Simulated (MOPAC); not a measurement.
**C6H10 (cyclohexene): MNDOD**

Wanted: a geometry optimisation of C6H10 (cyclohexene). 

Program for the calculation: MOPAC 23.2.5.

4 further runs of the same task are left out: 1 that didn't finish, 3 set aside as unsound or not needed.

**Experimental background.**

From CRC Handbook of Chemistry and Physics, for the gas at 298.15 K: heat of formation -1.2 kcal/mol.

The results are compared with them further down.

**1. The molecule**

The species is C6H10 (16 atoms), meant as a singlet with charge 0. SMILES: `C1=CCCCC1`. All atoms were displaced at random from a relaxed shape. The run starts from this shape.

Bond lengths: C1–C2 1.326 Å, C2–C3 1.486 Å, C3–C4 1.532 Å, C4–C5 1.503 Å, C1–C6 1.505 Å, C5–C6 1.550 Å, C1–H7 1.078 Å, C2–H8 1.095 Å, C3–H9 1.089 Å, C3–H10 1.110 Å, C4–H11 1.102 Å, C4–H12 1.119 Å, C5–H13 1.082 Å, C5–H14 1.104 Å, C6–H15 1.076 Å, C6–H16 1.073 Å. Some angles: C1–C2–C3 125.4°, C2–C1–C6 122.7°, C2–C3–C4 110.6°, C3–C4–C5 112.1°, C4–C5–C6 110.3°, C1–C6–C5 111.6°, C1–C2–H8 117.9°, C3–C2–H8 116.8°, C2–C1–H7 120.1°, C6–C1–H7 117.2°.

**2. A structure relaxation at MNDOD**

Contents of job.mop:

```
DISP GNORM=0.02 PRECISE BONDS SINGLET CYCLES=300 MNDOD AUX(PRECISION=9) THREADS=1
cyclohexene, MNDOD

C     -0.465436    -0.241869     1.463683
C      0.843070    -0.249944     1.246199
C      1.496233    -0.060629    -0.075036
C      0.470362    -0.183246    -1.205950
C     -0.795411     0.569838    -0.905467
C     -1.469154     0.003077     0.369948
H     -0.850028    -0.418326     2.455326
H      1.504197    -0.393747     2.106694
H      2.291758    -0.792326    -0.205956
H      1.988415     0.933483    -0.114147
H      0.931094     0.141905    -2.153160
H      0.240496    -1.268138    -1.358342
H     -1.487024     0.533364    -1.736251
H     -0.539430     1.627158    -0.719779
H     -1.970907    -0.911739     0.104989
H     -2.222693     0.683925     0.716275
```

Launch:

```bash
mopac job.mop
```

job.out:

```text
MOPAC v23.2.5
MNDOD CALCULATION RESULTS

 *  MNDOD      - The MNDOD Hamiltonian to be used
 *  SINGLET    - SPIN STATE DEFINED AS A SINGLET
 *  PRECISE    - TIGHTER CRITERIA TO BE USED
 *  THREADS=1  - MULTI-THREADING NOT USED
 *  CYCLES=    - DO A MAXIMUM OF 300 STEPS
 *  GNORM      - EXIT WHEN GRADIENT NORM DROPS BELOW 0.020
 *  AUX        - OUTPUT AUXILIARY INFORMATION
 *  DISP       - PRINT DISPERSION AND HYDROGEN BOND ENERGIES
 *  BONDS      - FINAL BOND-ORDER MATRIX TO BE PRINTED
DISP GNORM=0.02 PRECISE BONDS SINGLET CYCLES=300 MNDOD AUX(PRECISION=9) THREADS=1
 cyclohexene, MNDOD

   ATOM   CHEMICAL          X               Y               Z
  NUMBER   SYMBOL      (ANGSTROMS)     (ANGSTROMS)     (ANGSTROMS)

     1       C         -0.46543600  *  -0.24186900  *   1.46368300  *
     2       C          0.84307000  *  -0.24994400  *   1.24619900  *
     3       C          1.49623300  *  -0.06062900  *  -0.07503600  *
     4       C          0.47036200  *  -0.18324600  *  -1.20595000  *
     5       C         -0.79541100  *   0.56983800  *  -0.90546700  *
     6       C         -1.46915400  *   0.00307700  *   0.36994800  *
     7       H         -0.85002800  *  -0.41832600  *   2.45532600  *
     8       H          1.50419700  *  -0.39374700  *   2.10669400  *
     9       H          2.29175800  *  -0.79232600  *  -0.20595600  *
    10       H          1.98841500  *   0.93348300  *  -0.11414700  *
    11       H          0.93109400  *   0.14190500  *  -2.15316000  *
    12       H          0.24049600  *  -1.26813800  *  -1.35834200  *
    13       H         -1.48702400  *   0.53336400  *  -1.73625100  *
    14       H         -0.53943000  *   1.62715800  *  -0.71977900  *
    15       H         -1.97090700  *  -0.91173900  *   0.10498900  *
    16       H         -2.22269300  *   0.68392500  *   0.71627500  *

          CARTESIAN COORDINATES

    NO.       ATOM           X           Y           Z

     1         C         -0.4654     -0.2419      1.4637
     2         C          0.8431     -0.2499      1.2462
     3         C          1.4962     -0.0606     -0.0750
     4         C          0.4704     -0.1832     -1.2060
     5         C         -0.7954      0.5698     -0.9055
     6         C         -1.4692      0.0031      0.3699
     7         H         -0.8500     -0.4183      2.4553
     8         H          1.5042     -0.3937      2.1067
     9         H          2.2918     -0.7923     -0.2060
    10         H          1.9884      0.9335     -0.1141
    11         H          0.9311      0.1419     -2.1532
    12         H          0.2405     -1.2681     -1.3583
    13         H         -1.4870      0.5334     -1.7363
    14         H         -0.5394      1.6272     -0.7198
    15         H         -1.9709     -0.9117      0.1050
    16         H         -2.2227      0.6839      0.7163

           Empirical Formula: C6 H10  =    16 atoms

      MOLECULAR POINT GROUP   :   C2

 SINGLET STATE CALCULATION

      RHF CALCULATION, NO. OF DOUBLY OCCUPIED LEVELS = 17

          Geometry optimization using EF

          DIAGONAL MATRIX USED AS START HESSIAN

 CYCLE:     1 TIME:   0.008 TIME LEFT:  2.00D  GRAD.:   101.431 HEAT: -3.907637
 CYCLE:     2 TIME:   0.000 TIME LEFT:  2.00D  GRAD.:   105.999 HEAT: -5.090862
 CYCLE:     3 TIME:   0.008 TIME LEFT:  2.00D  GRAD.:    89.327 HEAT: -5.804892
 CYCLE:     4 TIME:   0.008 TIME LEFT:  2.00D  GRAD.:    62.027 HEAT: -7.322360
 CYCLE:     5 TIME:   0.000 TIME LEFT:  2.00D  GRAD.:    54.337 HEAT: -7.590898
 CYCLE:     6 TIME:   0.008 TIME LEFT:  2.00D  GRAD.:    25.043 HEAT: -8.145948
 CYCLE:     7 TIME:   0.008 TIME LEFT:  2.00D  GRAD.:    23.006 HEAT: -8.242006
 CYCLE:     8 TIME:   0.008 TIME LEFT:  2.00D  GRAD.:    14.616 HEAT: -8.380874
 CYCLE:     9 TIME:   0.000 TIME LEFT:  2.00D  GRAD.:    23.251 HEAT: -8.420513
 CYCLE:    10 TIME:   0.008 TIME LEFT:  2.00D  GRAD.:    19.108 HEAT: -8.573973
 CYCLE:    11 TIME:   0.000 TIME LEFT:  2.00D  GRAD.:    27.799 HEAT: -8.579431
 CYCLE:    12 TIME:   0.008 TIME LEFT:  2.00D  GRAD.:    18.073 HEAT: -8.725706
 CYCLE:    13 TIME:   0.008 TIME LEFT:  2.00D  GRAD.:     8.795 HEAT: -8.813747
 CYCLE:    14 TIME:   0.000 TIME LEFT:  2.00D  GRAD.:     7.612 HEAT: -8.884840
 CYCLE:    15 TIME:   0.008 TIME LEFT:  2.00D  GRAD.:    10.339 HEAT: -8.996858
 CYCLE:    16 TIME:   0.000 TIME LEFT:  2.00D  GRAD.:    11.323 HEAT: -9.211760
 CYCLE:    17 TIME:   0.008 TIME LEFT:  2.00D  GRAD.:    10.642 HEAT: -9.458287
 CYCLE:    18 TIME:   0.000 TIME LEFT:  2.00D  GRAD.:    16.241 HEAT: -9.655618
 CYCLE:    19 TIME:   0.008 TIME LEFT:  2.00D  GRAD.:     9.561 HEAT: -9.761545
 CYCLE:    20 TIME:   0.000 TIME LEFT:  2.00D  GRAD.:    10.250 HEAT: -9.794618
 CYCLE:    21 TIME:   0.008 TIME LEFT:  2.00D  GRAD.:     9.841 HEAT: -9.817988
 CYCLE:    22 TIME:   0.000 TIME LEFT:  2.00D  GRAD.:     6.635 HEAT: -9.840967
 CYCLE:    23 TIME:   0.008 TIME LEFT:  2.00D  GRAD.:     3.730 HEAT: -9.854983
 CYCLE:    24 TIME:   0.000 TIME LEFT:  2.00D  GRAD.:     2.618 HEAT: -9.864719
 CYCLE:    25 TIME:   0.008 TIME LEFT:  2.00D  GRAD.:     2.036 HEAT: -9.874221
 CYCLE:    26 TIME:   0.000 TIME LEFT:  2.00D  GRAD.:     2.168 HEAT: -9.883788
 CYCLE:    27 TIME:   0.008 TIME LEFT:  2.00D  GRAD.:     2.096 HEAT: -9.889556
 CYCLE:    28 TIME:   0.000 TIME LEFT:  2.00D  GRAD.:     2.250 HEAT: -9.897622
 CYCLE:    29 TIME:   0.008 TIME LEFT:  2.00D  GRAD.:     2.461 HEAT: -9.904141
 CYCLE:    30 TIME:   0.000 TIME LEFT:  2.00D  GRAD.:     1.614 HEAT: -9.908090
 CYCLE:    31 TIME:   0.008 TIME LEFT:  2.00D  GRAD.:     1.147 HEAT: -9.910536
 CYCLE:    32 TIME:   0.000 TIME LEFT:  2.00D  GRAD.:     0.733 HEAT: -9.912569
 CYCLE:    33 TIME:   0.008 TIME LEFT:  2.00D  GRAD.:     0.477 HEAT: -9.913603
 CYCLE:    34 TIME:   0.000 TIME LEFT:  2.00D  GRAD.:     0.333 HEAT: -9.914019
 CYCLE:    35 TIME:   0.008 TIME LEFT:  2.00D  GRAD.:     0.260 HEAT: -9.914195
 CYCLE:    36 TIME:   0.000 TIME LEFT:  2.00D  GRAD.:     0.213 HEAT: -9.914312
 CYCLE:    37 TIME:   0.008 TIME LEFT:  2.00D  GRAD.:     0.146 HEAT: -9.914390
 CYCLE:    38 TIME:   0.000 TIME LEFT:  2.00D  GRAD.:     0.085 HEAT: -9.914429
 CYCLE:    39 TIME:   0.008 TIME LEFT:  2.00D  GRAD.:     0.045 HEAT: -9.914440
 CYCLE:    40 TIME:   0.000 TIME LEFT:  2.00D  GRAD.:     0.033 HEAT: -9.914443
 CYCLE:    41 TIME:   0.000 TIME LEFT:  2.00D  GRAD.:     0.025 HEAT: -9.914445
 CYCLE:    42 TIME:   0.008 TIME LEFT:  2.00D  GRAD.:     0.018 HEAT: -9.914446

     GRADIENT =  0.01818 IS LESS THAN CUTOFF =  0.02000

 -------------------------------------------------------------------------------
 DISP GNORM=0.02 PRECISE BONDS SINGLET CYCLES=300 MNDOD AUX(PRECISION=9) THREADS=1
 cyclohexene, MNDOD

     GEOMETRY OPTIMISED USING EIGENVECTOR FOLLOWING (EF).
     SCF FIELD WAS ACHIEVED

                              MNDOD CALCULATION

          FINAL HEAT OF FORMATION =         -9.91445 KCAL/MOL =     -41.48204 KJ/MOL

          TOTAL ENERGY            =     -20975.16760 KCAL/MOL = ELECTRONIC ENERGY + CORE-CORE REPULSION
          ENERGY OF ATOMS         =      20965.25316 KCAL/MOL
                              SUM =         -9.91445 KCAL/MOL
          DISPERSION ENERGY       =          0.00000 KCAL/MOL
                              SUM =         -9.91445 KCAL/MOL = FINAL HEAT OF FORMATION

          TOTAL ENERGY            =       -909.55152 EV
          ELECTRONIC ENERGY       =      -3930.69639 EV
          CORE-CORE REPULSION     =       3021.14487 EV
          COSMO AREA              =        129.93 SQUARE ANGSTROMS
          COSMO VOLUME            =        121.52 CUBIC ANGSTROMS

          GRADIENT NORM           =          0.01818          =       0.00455 PER ATOM
          IONIZATION POTENTIAL    =          9.751429 EV
          HOMO LUMO ENERGIES (EV) =         -9.751  0.963
          NO. OF FILLED LEVELS    =         17
          MOLECULAR WEIGHT        =         82.1450         POINT GROUP:  C2

          MOLECULAR DIMENSIONS (Angstroms)

            Atom       Atom       Distance
            H    11    H     7     5.01734
            H     8    H    13     4.34325
            H    14    H    12     2.83350

          SCF CALCULATIONS        =         50

          WALL-CLOCK TIME         =      0.195 SECONDS
          COMPUTATION TIME        =      0.193 SECONDS

   ATOM   CHEMICAL          X               Y               Z
  NUMBER   SYMBOL      (ANGSTROMS)     (ANGSTROMS)     (ANGSTROMS)

     1       C         -0.46836308  *  -0.21162905  *   1.48910292  *
     2       C          0.85948374  *  -0.28856902  *   1.28319523  *
     3       C          1.51064613  *  -0.10228760  *  -0.05918064  *
     4       C          0.52288500  *  -0.12106018  *  -1.24195911  *
     5       C         -0.84733857  *   0.50800400  *  -0.93114113  *
     6       C         -1.47165875  *   0.04024053  *   0.39793666  *
     7       H         -0.88968560  *  -0.34595496  *   2.48811081  *
     8       H          1.54507606  *  -0.48318367  *   2.11123589  *
     9       H          2.27589091  *  -0.89776920  *  -0.21190521  *
    10       H          2.06974498  *   0.86310184  *  -0.05144473  *
    11       H          0.97878797  *   0.41280304  *  -2.10609892  *
    12       H          0.37568827  *  -1.17297858  *  -1.57874463  *
    13       H         -1.54892756  *   0.27754250  *  -1.76437289  *
    14       H         -0.74697137  *   1.61766580  *  -0.91737146  *
    15       H         -2.05582072  *  -0.89530575  *   0.23023536  *
    16       H         -2.20762611  *   0.80288674  *   0.74212167  *

                             CARTESIAN COORDINATES

   1    C       -0.468363084    -0.211629047     1.489102922
   2    C        0.859483738    -0.288569020     1.283195233
   3    C        1.510646133    -0.102287600    -0.059180645
   4    C        0.522885001    -0.121060183    -1.241959113
   5    C       -0.847338574     0.508003997    -0.931141127
   6    C       -1.471658752     0.040240535     0.397936657
   7    H       -0.889685599    -0.345954964     2.488110808
   8    H        1.545076061    -0.483183666     2.111235887
   9    H        2.275890907    -0.897769198    -0.211905212
  10    H        2.069744984     0.863101840    -0.051444735
  11    H        0.978787974     0.412803040    -2.106098920
  12    H        0.375688274    -1.172978581    -1.578744630
  13    H       -1.548927557     0.277542503    -1.764372886
  14    H       -0.746971368     1.617665796    -0.917371465
  15    H       -2.055820722    -0.895305753     0.230235363
  16    H       -2.207626109     0.802886743     0.742121667

           Empirical Formula: C6 H10  =    16 atoms

      MOLECULAR POINT GROUP   :   C2

                  EIGENVALUES
 -41.28483 -33.38026 -33.24358 -24.64048 -23.55960 -18.47206 -16.66487 -15.65035
 -14.71583 -14.39480 -13.76230 -13.55196 -13.37594 -12.17153 -12.07273 -11.76002
  -9.75143   0.96306   3.39753   3.47542   3.63223   4.00614   4.20627   4.35223
   4.49587   4.51390   4.84167   5.05362   5.11544   5.61554   5.64910   5.74648
   5.87107   6.51120

              NET ATOMIC CHARGES AND DIPOLE CONTRIBUTIONS

  ATOM NO.   TYPE          CHARGE      No. of ELECS.   s-Pop       p-Pop
    1          C          -0.095951        4.0960     1.22297     2.87298
    2          C          -0.095956        4.0960     1.22297     2.87299
    3          C           0.024765        3.9752     1.20724     2.76800
    4          C          -0.010893        4.0109     1.21995     2.79094
    5          C          -0.010896        4.0109     1.21995     2.79094
    6          C           0.024766        3.9752     1.20724     2.76799
    7          H           0.053670        0.9463     0.94633
    8          H           0.053680        0.9463     0.94632
    9          H           0.008508        0.9915     0.99149
   10          H           0.008947        0.9911     0.99105
   11          H           0.005410        0.9946     0.99459
   12          H           0.005555        0.9944     0.99444
   13          H           0.005402        0.9946     0.99460
   14          H           0.005549        0.9945     0.99445
   15          H           0.008937        0.9911     0.99106
   16          H           0.008506        0.9915     0.99149
 DIPOLE           X         Y         Z       TOTAL
 POINT-CHG.    -0.011     0.014    -0.076     0.078
 HYBRID         0.011    -0.013     0.074     0.076
 SUM           -0.000     0.000    -0.002     0.002

          ATOMIC ORBITAL ELECTRON POPULATIONS

     Atom    s        px        py        pz
    1  C   1.22297   0.92484   1.00502   0.94312
    2  C   1.22297   0.92584   1.00473   0.94242
    3  C   1.20724   0.92913   0.92951   0.90936
    4  C   1.21995   0.92791   0.93146   0.93158
    5  C   1.21995   0.92901   0.93237   0.92956
    6  C   1.20724   0.92413   0.92856   0.91531
    7  H   0.94633
    8  H   0.94632
    9  H   0.99149
   10  H   0.99105
   11  H   0.99459
   12  H   0.99444
   13  H   0.99460
   14  H   0.99445
   15  H   0.99106
   16  H   0.99149

          BONDING CONTRIBUTION OF EACH M.O.

  1.6607  1.7038  1.7072  1.8397  1.8281  1.9027  2.1097  2.0610  2.0892  2.1387
  2.1098  2.0705  2.1016  2.0756  2.1042  2.1223  1.9951 -2.0103 -1.9272 -1.8793
 -1.8957 -1.9187 -1.8888 -1.8975 -1.9099 -1.9527 -1.9136 -2.0121 -1.9700 -2.1689
 -2.1738 -2.0380 -2.0754 -1.9884

            (VALENCIES)   BOND ORDERS

     1  C     (3.938)     2  C 1.930     6  C 0.984     7  H 0.961    10  H 0.015     9  H 0.010

     2  C     (3.938)     1  C 1.930     3  C 0.984     8  H 0.961    15  H 0.015    16  H 0.010

     3  C     (3.938)     2  C 0.984     4  C 0.975     9  H 0.967    10  H 0.964

     4  C     (3.937)     5  C 0.977     3  C 0.975    11  H 0.972    12  H 0.972

     5  C     (3.937)     4  C 0.977     6  C 0.975    13  H 0.972    14  H 0.972

     6  C     (3.938)     1  C 0.984     5  C 0.975    16  H 0.967    15  H 0.964

     7  H     (0.997)     1  C 0.961

     8  H     (0.997)     2  C 0.961

     9  H     (1.000)     3  C 0.967     1  C 0.010

    10  H     (1.000)     3  C 0.964     1  C 0.015

    11  H     (1.000)     4  C 0.972

    12  H     (1.000)     4  C 0.972

    13  H     (1.000)     5  C 0.972

    14  H     (1.000)     5  C 0.972

    15  H     (1.000)     6  C 0.964     2  C 0.015

    16  H     (1.000)     6  C 0.967     2  C 0.010

 *                    *
 * JOB ENDED NORMALLY *
 *                    *

 TOTAL JOB TIME:             0.20 SECONDS

 == MOPAC DONE ==
```

It took 0.22 s on 1 thread of Arm Neoverse N1, shared host.

The path in brief:

```tsv
step	energy from the first frame kept (eV)	largest force (eV/Å)
0	0.0000	1.6567
2	-0.0823	1.6178
4	-0.1597	1.2961
6	-0.1880	0.7033
8	-0.1957	0.4800
10	-0.2026	0.6672
12	-0.2127	0.1953
14	-0.2207	0.1783
16	-0.2407	0.2722
18	-0.2539	0.1816
20	-0.2563	0.2017
22	-0.2579	0.0644
24	-0.2587	0.0359
26	-0.2594	0.0335
28	-0.2600	0.0661
30	-0.2603	0.0204
32	-0.2604	0.0084
34	-0.2605	0.0049
36	-0.2605	0.0027
38	-0.2605	0.0007
40	-0.2605	0.0005
41	-0.2605	0.0004
```

After the run. Bond lengths: C1–C2 1.346 Å, C2–C3 1.504 Å, C3–C4 1.541 Å, C4–C5 1.539 Å, C1–C6 1.504 Å, C5–C6 1.541 Å, C1–H7 1.093 Å, C2–H8 1.093 Å, C3–H9 1.114 Å, C3–H10 1.116 Å, C4–H11 1.113 Å, C4–H12 1.114 Å, C5–H13 1.113 Å, C5–H14 1.114 Å, C6–H15 1.116 Å, C6–H16 1.114 Å. Some angles: C1–C2–C3 123.8°, C2–C1–C6 123.8°, C2–C3–C4 114.0°, C3–C4–C5 114.2°, C4–C5–C6 114.2°, C1–C6–C5 114.0°, C1–C2–H8 120.9°, C3–C2–H8 115.3°, C2–C1–H7 120.9°, C6–C1–H7 115.3°.

**3. What came out**

At MNDOD:

```
               quantity          value
total energy at the end   -33.42540 Eh
          dipole moment         0.00 D
            HOMO energy       -9.75 eV
            LUMO energy        0.96 eV
          HOMO–LUMO gap       10.71 eV
      heat of formation  -9.9 kcal/mol
```

What this shows: At the final geometry: Bond lengths: C1–C2 1.346 Å, C2–C3 1.504 Å, C3–C4 1.541 Å, C4–C5 1.539 Å, C1–C6 1.504 Å, C5–C6 1.541 Å, C1–H7 1.093 Å, C2–H8 1.093 Å, C3–H9 1.114 Å, C3–H10 1.116 Å, C4–H11 1.113 Å, C4–H12 1.114 Å, C5–H13 1.113 Å, C5–H14 1.114 Å, C6–H15 1.116 Å, C6–H16 1.114 Å. Some angles: C1–C2–C3 123.8°, C2–C1–C6 123.8°, C2–C3–C4 114.0°, C3–C4–C5 114.2°, C4–C5–C6 114.2°, C1–C6–C5 114.0°, C1–C2–H8 120.9°, C3–C2–H8 115.3°, C2–C1–H7 120.9°, C6–C1–H7 115.3°. The optimisation took 41 steps and changed the energy by -0.260 eV. The measured heat of formation at 298 K is -1.2 kcal/mol (CRC Handbook of Chemistry and Physics); the method is off by -8.7 kcal/mol.
